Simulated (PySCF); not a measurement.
C$_{2}$H$_{5}$O (SMILES [CH2-]CO), charge -1, singlet, at the geometry of the source list (in this run its highest filled SCF level lies above zero, so its values depend strongly on the basis, on diffuse functions most of all); DF-B3LYP5/def2-SVPD (PySCF).

Input for PySCF:
```python
from pyscf import gto, scf, dft

mol = gto.Mole()
mol.atom = '''
    C     1.12145800   -0.48206800    0.00000000
    C    -0.04672300    0.47777600    0.00000000
    O    -1.23680600   -0.30935500    0.00000000
    H    -1.99334600    0.29984000    0.00000000
    H    -0.00416600    1.12582200    0.88693300
    H    -0.00416600    1.12582200   -0.88693300
    H     1.08187600   -1.11892000    0.88588100
    H     1.08187600   -1.11892000   -0.88588100
'''
mol.basis = 'def2-svpd'
mol.charge = -1
mol.verbose = 4
mol.build()

mf = dft.RKS(mol)
mf.xc = 'b3lyp5'
mf = mf.density_fit(auxbasis='def2-universal-jkfit')
mf.kernel()
```

It wrote (shortened):

```
PySCF version 2.14.0

[INPUT] verbose = 4
[INPUT] num. atoms = 8
[INPUT] num. electrons = 26
[INPUT] charge = -1
[INPUT] spin (= nelec alpha-beta = 2S) = 0
[INPUT] symmetry False subgroup None
[INPUT] Mole.unit = angstrom
[INPUT] Symbol           X                Y                Z      unit          X                Y                Z       unit  Magmom
[INPUT]  1 C      1.121458000000  -0.482068000000   0.000000000000 AA    2.119248480202  -0.910976493417   0.000000000000 Bohr   0.0
[INPUT]  2 C     -0.046723000000   0.477776000000   0.000000000000 AA   -0.088293673718   0.902865788890   0.000000000000 Bohr   0.0
[INPUT]  3 O     -1.236806000000  -0.309355000000   0.000000000000 AA   -2.337224609219  -0.584596225265   0.000000000000 Bohr   0.0
[INPUT]  4 H     -1.993346000000   0.299840000000   0.000000000000 AA   -3.766878011497   0.566615481190   0.000000000000 Bohr   0.0
[INPUT]  5 H     -0.004166000000   1.125822000000   0.886933000000 AA   -0.007872599035   2.127495245010   1.676060460839 Bohr   0.0
[INPUT]  6 H     -0.004166000000   1.125822000000  -0.886933000000 AA   -0.007872599035   2.127495245010  -1.676060460839 Bohr   0.0
[INPUT]  7 H      1.081876000000  -1.118920000000   0.885881000000 AA    2.044449340740  -2.114452355298   1.674072468956 Bohr   0.0
[INPUT]  8 H      1.081876000000  -1.118920000000  -0.885881000000 AA    2.044449340740  -2.114452355298  -1.674072468956 Bohr   0.0

nuclear repulsion = 75.0340590324387
number of shells = 45
number of NR pGTOs = 143
number of NR cGTOs = 103
basis = def2-svpd
ecp = {}

******** <class 'pyscf.df.df_jk.DFRKS'> ********
method = DFRKS
initial guess = minao
damping factor = 0
level_shift factor = 0
DIIS = <class 'pyscf.scf.diis.CDIIS'>
diis_start_cycle = 1
diis_space = 8
diis_damp = 0
SCF conv_tol = 1e-09
SCF conv_tol_grad = None
SCF max_cycles = 50
direct_scf = False
XC library pyscf.dft.libxc version 7.1.2
    S. Lehtola, C. Steigemann, M. J. T. Oliveira, and M. A. L. Marques,  SoftwareX 7, 1–5 (2018)
XC functionals = b3lyp5
    P. A. M. Dirac,  Math. Proc. Cambridge Philos. Soc. 26, 376 (1930)
    F. Bloch,  Z. Phys. 57, 545 (1929)
    A. D. Becke,  Phys. Rev. A 38, 3098 (1988)
    C. Lee, W. Yang, and R. G. Parr,  Phys. Rev. B 37, 785 (1988)
    B. Miehlich, A. Savin, H. Stoll, and H. Preuss,  Chem. Phys. Lett. 157, 200 (1989)
    S. H. Vosko, L. Wilk, and M. Nusair,  Can. J. Phys. 58, 1200 (1980)
radial grids:
    Treutler-Ahlrichs [JCP 102, 346 (1995); DOI:10.1063/1.469408] (M4) radial grids

becke partition: Becke, JCP 88, 2547 (1988); DOI:10.1063/1.454033
pruning grids: <function nwchem_prune>
grids dens level: 3
symmetrized grids: False
atomic radii adjust function: <function treutler_atomic_radii_adjust>
small_rho_cutoff = 0
Set gradient conv threshold to 3.16228e-05
Initial guess from minao.
tot grids = 91360
******** <class 'pyscf.df.df.DF'> ********
auxbasis = def2-universal-jkfit
init E= -154.226246119071
  HOMO = -0.226795944513665  LUMO = -0.00993548092074059  gap/eV = 5.90107
cycle= 1 E= -153.985729058914  delta_E= 0.241  |g|= 0.838  |ddm|= 3.19
  HOMO = 0.167046023958351  LUMO = 0.215277831508303  gap/eV = 1.31245
cycle= 2 E= -152.807618249274  delta_E= 1.18  |g|= 1.87  |ddm|= 31.3
  HOMO = 0.0160441386822949  LUMO = 0.176200114233547  gap/eV = 4.35807
cycle= 3 E= -154.139710495444  delta_E= -1.33  |g|= 0.324  |ddm|= 31.3
  HOMO = 0.0709355762537056  LUMO = 0.165753945064406  gap/eV = 2.58014
cycle= 4 E= -154.17129591384  delta_E= -0.0316  |g|= 0.142  |ddm|= 1.19
  HOMO = 0.066455717011503  LUMO = 0.159288045057031  gap/eV = 2.52610
cycle= 5 E= -154.175704197978  delta_E= -0.00441  |g|= 0.0351  |ddm|= 0.324
  HOMO = 0.0672079144890025  LUMO = 0.162104310209308  gap/eV = 2.58226
cycle= 6 E= -154.17600981954  delta_E= -0.000306  |g|= 0.00675  |ddm|= 0.153
  HOMO = 0.0659080213522918  LUMO = 0.161934157569223  gap/eV = 2.61300
cycle= 7 E= -154.176020298747  delta_E= -1.05e-05  |g|= 0.00193  |ddm|= 0.0209
  HOMO = 0.0656925180850321  LUMO = 0.16190237239439  gap/eV = 2.61800
cycle= 8 E= -154.176021103769  delta_E= -8.05e-07  |g|= 0.000914  |ddm|= 0.00523
  HOMO = 0.065611224373745  LUMO = 0.161921860088061  gap/eV = 2.62075
cycle= 9 E= -154.176021338056  delta_E= -2.34e-07  |g|= 0.000294  |ddm|= 0.00199
  HOMO = 0.0655592131174609  LUMO = 0.161913389917397  gap/eV = 2.62193
cycle= 10 E= -154.17602136491  delta_E= -2.69e-08  |g|= 3.85e-05  |ddm|= 0.00121
  HOMO = 0.0655570901922733  LUMO = 0.161915459931608  gap/eV = 2.62204
cycle= 11 E= -154.176021365371  delta_E= -4.62e-10  |g|= 7.46e-06  |ddm|= 0.000194
  HOMO = 0.0655590750888937  LUMO = 0.161915178096435  gap/eV = 2.62198
Extra cycle  E= -154.176021365352  delta_E= 1.89e-11  |g|= 1.1e-05  |ddm|= 6.58e-05
converged SCF energy = -154.176021365352
```
